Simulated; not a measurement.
For rock-salt SrTe, PBE (plane waves, PAW) gives:

- lattice constant a: 6.718 Å
- bulk modulus: 32.4 GPa
- cohesive energy: 3.76 eV/atom
- band gap at the measured cell: 1.70 eV
- TO(Γ) frequency: 111 cm⁻¹
- elastic constant C11: 75.0 GPa
- elastic constant C44: 14.8 GPa
- polycrystal shear modulus: 20.2 GPa
- formation enthalpy: -1.750 eV/atom

Question: What does r²SCAN (plane waves, PAW) give for the same quantities?

Answer: 
- lattice constant a: 6.706 Å (decreases by 0.2 %)
- bulk modulus: 34.9 GPa (goes up by 7.7 %)
- cohesive energy: 4.07 eV/atom (increases by 0.31 eV/atom)
- band gap at the measured cell: 2.10 eV (increases by 0.40 eV)
- zone-centre TO phonon frequency: 117 cm⁻¹ (grows by 5.4 %)
- elastic constant C11: 82.3 GPa (goes up by 9.7 %)
- elastic constant C44: 16.3 GPa (increases by 10 %)
- Voigt–Reuss–Hill shear modulus: 22.4 GPa (increases by 11 %)
- formation enthalpy: -2.044 eV/atom (moves by -0.294 eV/atom)

For comparison: lattice constant a 6.659 Å (measured, temperature not stated, not corrected to a static lattice, sources range from 6.640 to 6.659; as tabulated in Roshan et al. (2021), arXiv:2110.13857); bulk modulus 39.5 GPa (measured, temperature not stated, no zero-point or thermal correction; as tabulated in Roshan et al. (2021), arXiv:2110.13857).

Changes are worked out from the printed values.

Unless a cell is named, each level is at its own relaxed cell (PBE 37.91, r²SCAN 37.69 Å³/atom).

Levels without +SOC leave out spin–orbit coupling, which shifts energies and cells of such heavy elements.

Levels without +SOC have no spin–orbit coupling; where heavier elements are present it shifts gaps, mostly down, and can invert bands. Density-functional gaps are differences of (generalised) Kohn–Sham levels.

The program's density-functional and Hartree–Fock values are scalar-relativistic unless marked +SOC, with PAW data made under PBE.
